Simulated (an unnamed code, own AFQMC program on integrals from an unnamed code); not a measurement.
# AlNH (doublet): quantum Monte Carlo beside coupled cluster at angle Al1–N2–H3 = 68.7°, cc-pVDZ, part 2 of 2

unnamed code, Gaussian basis, and an in-house AFQMC program on its integrals; all values are calculated; cc-pVDZ, frozen cores.

**13. CCSD(T) on UHF**

File in.yaml:

```yaml
crystal:
  periodic: [false, false, false]
  atoms:
    - {symbol: Al, position_ang: [0.000000, 0.338213, 0.510934]}
    - {symbol: N, position_ang: [0.000000, -0.673876, -0.901272]}
    - {symbol: H, position_ang: [0.000000, 0.310808, -1.152780]}
basis:
  gaussian: {orbitals: cc-pVDZ}
magnetization: {spin_polarized: true, initial_magnetization: 1}
correlation: {method: ccsd_t, electrons: outside_noble_gas, hamiltonian_folder: ham}
```

On the command line:

```bash
> dft run in.yaml --threads 1 --pin off --events-out ev --progress --plain --max-ram 1382MiB
```

Standard output (excerpt; [...] marks lines left out):

```text
Functional definition: HF
  name "HF"
  cite "Fock, Z. Phys. 61, 126 (1930) doi:10.1007/BF01340294"
  parent pbe
[...]
362 factors; integrals over basis functions are off by at most 1.3e-3 eV
[...]
mean field -8077.91849315 eV, -296.8580292135 hartree, gradient 2.7e-6 eV, S^2 0.927076; 21 other end points of the search recorded, 0 dependent functions left out
determinant -8077.91849315 eV, -296.8580292135 hartree, with singles and doubles -8083.67419205 eV, -297.0695472466 hartree
determinant -8077.86786917 eV, -296.8561688164 hartree, with singles and doubles -8083.57263728 eV, -297.0658151778 hartree
determinant -8077.70726138 eV, -296.8502665892 hartree, with singles and doubles -8083.92178852 eV, -297.0786462492 hartree
determinant -8077.01865371 eV, -296.8249607239 hartree, with singles and doubles -8083.71307539 eV, -297.0709761832 hartree
[...]
determinant -8077.86786917 eV, -296.8561688164 hartree, with singles and doubles -8083.57294105 eV, -297.0658263410 hartree
determinant -8077.70726138 eV, -296.8502665892 hartree, with singles and doubles -8083.93524392 eV, -297.0791407260 hartree
determinant -8077.01865371 eV, -296.8249607239 hartree, with singles and doubles -8083.78184082 eV, -297.0735032659 hartree
determinant -8077.01778044 eV, -296.8249286318 hartree, with singles and doubles -8083.80072704 eV, -297.0741973217 hartree
6 core orbitals not correlated: weight in the atoms' cores, before any rotation towards them, 1.000 or more for the frozen orbitals, at most 0.000 for the correlated occupied ones
reference -8077.70726138 eV, -296.8502665892 hartree; 5, 4 occupied and 26, 27 virtual orbitals, 362 factors
second order -5.41976991 eV of doubles, -0.00000000 eV of singles
cycle   1  -6.22798517 eV  change   -2.6e-6 eV  update   3.2e-6
perturbative correction -0.25639066 eV, -0.0094221831 hartree
Total energy: -8084.19163722 eV, -297.0885630060 hartree
```

Run time: 8.5 s. Hardware: 1 thread of Intel Xeon Platinum 8259CL at 2.50GHz (Skylake/Cascade Lake), shared host.

From the report: ⟨S²⟩ of the determinant 0.803 (pure doublet: 0.75); correlation -6.4844 eV; T1 0.066; largest double amplitude 0.09.

This run also writes the integrals to the folder ham.

**14. CCSDT(Q) on UHF**

in.yaml, as its differences from that of step 13:

```diff
@@ -9,2 +9,2 @@
 magnetization: {spin_polarized: true, initial_magnetization: 1}
-correlation: {method: ccsd_t, electrons: outside_noble_gas, hamiltonian_folder: ham}
+correlation: {method: ccsdt_q, electrons: outside_noble_gas}
```

Same command.

Standard output (excerpt; [...] marks lines left out):

```text
Functional definition: HF
  name "HF"
  cite "Fock, Z. Phys. 61, 126 (1930) doi:10.1007/BF01340294"
  parent pbe
[...]
696 factors; integrals over basis functions are off by at most 1.6e-7 eV
[...]
mean field -8077.91859680 eV, -296.8580330225 hartree, gradient 2.6e-6 eV, S^2 0.927080; 21 other end points of the search recorded, 0 dependent functions left out
determinant -8077.91859680 eV, -296.8580330225 hartree, with singles and doubles -8083.67429834 eV, -297.0695511526 hartree
determinant -8077.86797115 eV, -296.8561725643 hartree, with singles and doubles -8083.57274577 eV, -297.0658191645 hartree
determinant -8077.70736334 eV, -296.8502703359 hartree, with singles and doubles -8083.92189262 eV, -297.0786500746 hartree
determinant -8077.01876199 eV, -296.8249647031 hartree, with singles and doubles -8083.71317490 eV, -297.0709798401 hartree
[...]
determinant -8077.70736334 eV, -296.8502703359 hartree, with singles and doubles -8083.93534821 eV, -297.0791445585 hartree
determinant -8077.01876199 eV, -296.8249647031 hartree, with singles and doubles -8083.78194271 eV, -297.0735070105 hartree
determinant -8077.01788809 eV, -296.8249325880 hartree, with singles and doubles -8083.80083215 eV, -297.0742011846 hartree
6 core orbitals not correlated: weight in the atoms' cores, before any rotation towards them, 1.000 or more for the frozen orbitals, at most 0.000 for the correlated occupied ones
reference -8077.70736334 eV, -296.8502703359 hartree; 5, 4 occupied and 26, 27 virtual orbitals, 696 factors
second order -5.41978974 eV of doubles, -0.00000000 eV of singles
cycle   1  -5.73488167 eV  change   -3.2e-1 eV  update   1.2e-1
[...]
cycle  24  -6.53417015 eV  change    2.4e-7 eV  update   3.8e-7
perturbative correction -0.03896797 eV, -0.0014320466 hartree
Total energy: -8084.28050145 eV, -297.0918287062 hartree
```

It took 25 s on 1 thread of Intel Xeon Platinum 8259CL at 2.50GHz (Skylake/Cascade Lake), shared host.

From the report: ⟨S²⟩ of the determinant 0.803 (pure doublet: 0.75); correlation -6.5731 eV; T1 0.072; largest double amplitude 0.11.

**15. Phaseless AFQMC, CISD trial on UHF**

It reads the integrals that the CCSD(T) run on this determinant wrote.

On the command line:

```bash
> afqmc ham --method phaseless --trial cisd --walkers 60 --populations 1 --least-time 40 --time-step 0.005 --steps-per-block 50 --equilibration-blocks 28 --max-blocks 300 --target-error 0.00036 --factor-cut 1e-05 --start spin_pure --seed 5511 --release-times 0.24,0.51,0.99,1.62,2.4 --release-step 0.03 --release-every 4 --taylor-order 6
```

Standard output:

```text
orbitals 31  electrons 5 4  factors 234 of 362
reference energy -296.85026659 Eh
CCSD correlation -0.22887418 Eh in 15 cycles, weight of the determinant in the CISD state 0.8098
energy of the start -297.077367 Eh
 block  time / (1/Eh)  mean weight  energy / Eh
     1     0.250  0.9992  -297.075936
     2     0.500  0.9972  -297.078793
     3     0.750  0.9991  -297.085758
     4     1.000  0.9994  -297.083977
     5     1.250  1.0011  -297.084689
     6     1.500  1.0015  -297.083680
     7     1.750  1.0013  -297.083056
     8     2.000  1.0021  -297.082839
     9     2.250  0.9998  -297.089361
    10     2.500  0.9994  -297.084228
    17     4.250  0.9999  -297.097298
    25     6.250  0.9988  -297.082036
    33     8.250  0.9999  -297.089448
    41    10.250  0.9996  -297.090652
    49    12.250  0.9983  -297.090495
    57    14.250  1.0017  -297.092064
    65    16.250  0.9988  -297.091137
    73    18.250  1.0016  -297.078515
    81    20.250  1.0007  -297.096345
    89    22.250  0.9995  -297.085410
    97    24.250  1.0023  -297.090056
   105    26.250  1.0003  -297.087334
   113    28.250  1.0012  -297.089462
   121    30.250  0.9995  -297.086026
   129    32.250  0.9987  -297.113550
   137    34.250  0.9888  -297.082240
   145    36.250  1.0007  -297.086135
   153    38.250  0.9985  -297.086813
   161    40.250  0.9980  -297.083622
   169    42.250  1.0028  -297.083073
   177    44.250  0.9968  -297.091908
   185    46.250  0.9994  -297.078818
   193    48.250  1.0006  -297.089426
   201    50.250  1.0010  -297.084978
   209    52.250  0.9991  -297.080733
   217    54.250  1.0007  -297.080310
   225    56.250  1.0009  -297.083026
   233    58.250  0.9976  -297.093444
   241    60.250  0.9976  -297.112590
   249    62.250  1.0017  -297.098903
   257    64.250  1.0016  -297.085466
   265    66.250  1.0008  -297.093157
   273    68.250  1.0010  -297.122355
   281    70.250  1.0014  -297.093420
   289    72.250  0.9997  -297.092860
   297    74.250  1.0028  -297.109144
   305    76.250  0.9990  -297.085426
   313    78.250  1.0013  -297.093928
   321    80.250  0.9966  -297.076239
blocks merged  error / Eh  count
     1  0.000536  300
     2  0.000683  150
     4  0.000861  75
     8  0.001083  37
    16  0.001240  18
    32  0.001527  9
released: time / (1/Eh)  energy / Eh  error  mean overlap
  0.24  -297.090781  0.000850  0.9957
  0.51  -297.091196  0.000893  0.9838
  0.99  -297.090428  0.000798  0.9838
  1.62  -297.090474  0.001001  0.9803
  2.40  -297.093285  0.000981  0.9607
energy -297.090426 +/- 0.001240 Eh
```

Energy -8084.2423 ± 0.0338 eV. The run doesn't count as converged. Caveats: constraint bias not in the error; error above the target. The error still grows with block length (0.0295 to 0.0416 eV), so the bar may be too small.

**16. Phaseless AFQMC, single-determinant trial on UHF**

It reads the integrals that the CCSD(T) run on this determinant wrote.

On the command line:

```bash
> afqmc ham --method phaseless --trial hf --walkers 120 --populations 1 --least-time 40 --time-step 0.005 --steps-per-block 20 --equilibration-blocks 112 --max-blocks 600 --target-error 0.00108 --factor-cut 1e-05 --start spin_pure --seed 174 --taylor-order 6
```

Standard output:

```text
orbitals 31  electrons 5 4  factors 234 of 362
reference energy -296.85026659 Eh
CCSD correlation -0.22887418 Eh in 15 cycles, weight of the determinant in the CISD state 0.8098
energy of the start -296.851339 Eh
 block  time / (1/Eh)  mean weight  energy / Eh
     1     0.100  1.0025  -296.899755
     2     0.200  1.0000  -296.939869
     3     0.300  1.0004  -296.970621
     4     0.400  1.0005  -296.995513
     5     0.500  1.0007  -297.031025
     6     0.600  1.0017  -297.028817
     7     0.700  1.0028  -297.052398
     8     0.800  1.0038  -297.057007
     9     0.900  1.0001  -297.063865
    10     1.000  1.0020  -297.120880
    18     1.800  1.0000  -297.070677
    35     3.500  0.9988  -297.070860
    52     5.200  1.0002  -297.097811
    69     6.900  0.9986  -297.106143
    86     8.600  0.9989  -297.100290
   103    10.300  0.9998  -297.093607
   120    12.000  1.0014  -297.162455
   137    13.700  1.0005  -297.092650
   154    15.400  1.0002  -297.142970
   171    17.100  0.9969  -297.093178
   188    18.800  1.0006  -297.064787
   205    20.500  0.9991  -297.078942
   222    22.200  1.0018  -297.077468
   239    23.900  1.0026  -297.094214
   256    25.600  0.9988  -297.127863
   273    27.300  0.9961  -297.130814
   290    29.000  1.0003  -297.104485
   307    30.700  0.9994  -297.081806
   324    32.400  1.0000  -297.081650
   341    34.100  0.9986  -297.099985
   358    35.800  1.0007  -297.069962
   375    37.500  1.0004  -297.087528
   392    39.200  1.0018  -297.119538
   409    40.900  1.0000  -297.154245
   426    42.600  1.0035  -297.097242
   443    44.300  0.9930  -297.082361
   460    46.000  0.9994  -297.085948
   477    47.700  0.9992  -297.073228
   494    49.400  1.0031  -297.121212
   511    51.100  1.0007  -297.073654
   528    52.800  0.9999  -297.073058
   545    54.500  1.0011  -297.092096
   562    56.200  0.9988  -297.077644
   579    57.900  0.9993  -297.078869
   596    59.600  1.0014  -297.107606
   613    61.300  0.9990  -297.079513
   630    63.000  0.9998  -297.061477
   647    64.700  0.9996  -297.075186
   664    66.400  0.9997  -297.069466
   681    68.100  0.9992  -297.082168
   698    69.800  0.9993  -297.106429
blocks merged  error / Eh  count
     1  0.000904  600
     2  0.001200  300
     4  0.001553  150
     8  0.001766  75
    16  0.001813  37
    32  0.001942  18
    64  0.001678  9
energy -297.089760 +/- 0.001942 Eh
```

Energy -8084.2242 ± 0.0529 eV. Caveats: constraint bias not in the error; error above the target.

**17. Free-projection AFQMC, CISD trial on UHF**

It reads the integrals that the CCSD(T) run on this determinant wrote.

On the command line:

```bash
> afqmc ham --method free --trial cisd --walkers 60 --time-step 0.03 --max-blocks 80 --target-error 0.00036 --factor-cut 1e-05 --seed 3478 --times 0,0.3,0.6,1.2,1.8,2.4,3.6,4.8,6 --taylor-order 8
```

Standard output:

```text
orbitals 31  electrons 5 4  factors 234 of 362
reference energy -296.85026659 Eh
CCSD correlation -0.22887418 Eh in 15 cycles, weight of the determinant in the CISD state 0.8098
repeat  energy at the last time / Eh  error
    10  -297.092286  0.004606
    20  -297.094702  0.003446
    30  -297.094990  0.002871
    40  -297.089600  0.002911
    50  -297.089438  0.002382
    60  -297.089460  0.002112
    70  -297.088908  0.001858
    80  -297.089418  0.001745
time / (1/Eh)  energy / Eh  error  mean overlap
  0.00  -297.078867  0.000374  1.2342
  0.30  -297.084394  0.000367  1.2392
  0.60  -297.087551  0.000414  1.2379
  1.20  -297.089461  0.000420  1.2375
  1.80  -297.090233  0.000618  1.2461
  2.40  -297.091247  0.000678  1.2613
  3.60  -297.090010  0.001086  1.2990
  4.80  -297.090307  0.001752  1.4097
  6.00  -297.089418  0.001745  1.4837
energy -297.089418 +/- 0.001745 Eh
```

Energy -8084.2149 ± 0.0475 eV. The run doesn't count as converged. Caveats: remainder of the start not in the error; error above the target.

**18. All levels side by side**

On the ROHF determinant, counted from CCSDT(Q) (a yardstick, not exact):

```tsv
level	energy (eV)	from CCSDT(Q) (meV)	statistical error (meV)
HF	-8077.5029	+6774.6	
MP2	-8083.0649	+1212.7	
CCSD	-8083.9287	+348.9	
CCSD(T)	-8084.1909	+86.7	
CCSDT(Q)	-8084.2776	0.0	
Phaseless AFQMC, CISD trial, step 0.005, 60 walkers	-8084.1786	+99.0	21.6
Phaseless AFQMC, single-determinant trial, step 0.005, 120 walkers	-8084.1130	+164.5	74.4
```

On the UHF determinant, counted from CCSDT(Q) (a yardstick, not exact):

```tsv
level	energy (eV)	from CCSDT(Q) (meV)	statistical error (meV)
HF	-8077.7073	+6573.2	
MP2	-8083.1270	+1153.5	
CCSD	-8083.9352	+345.3	
CCSD(T)	-8084.1916	+88.9	
CCSDT(Q)	-8084.2805	0.0	
Phaseless AFQMC, single-determinant trial, step 0.005, 120 walkers	-8084.2242	+56.3	52.9
```

The functionals' totals stand on their own zeros and serve differences with other points: PBE -8094.885 eV; r2SCAN -8098.702 eV; PBE0 -8095.332 eV; B3LYP -8100.818 eV; wB97M-V -8099.267 eV; B2PLYP -8095.548 eV.

**19. Results**

What follows sums up all 2 parts.

| quantity | value |
| --- | --- |
| CCSD(T) on ROHF from CCSDT(Q) | +86.7 meV |
| Phaseless AFQMC, CISD trial on ROHF from CCSDT(Q) | +99.0 ± 21.6 meV |
| Phaseless AFQMC, single-determinant trial on ROHF from CCSDT(Q) | +164.5 ± 74.4 meV |
| CCSD(T) on UHF from CCSDT(Q) | +88.9 meV |
| Phaseless AFQMC, single-determinant trial on UHF from CCSDT(Q) | +56.3 ± 52.9 meV |

On ROHF the phaseless walk with the CISD trial lies +99.0 meV from CCSDT(Q), 5 times its error bar. Error bars are statistical and leave out the constraint, the time step and what remains of the start.
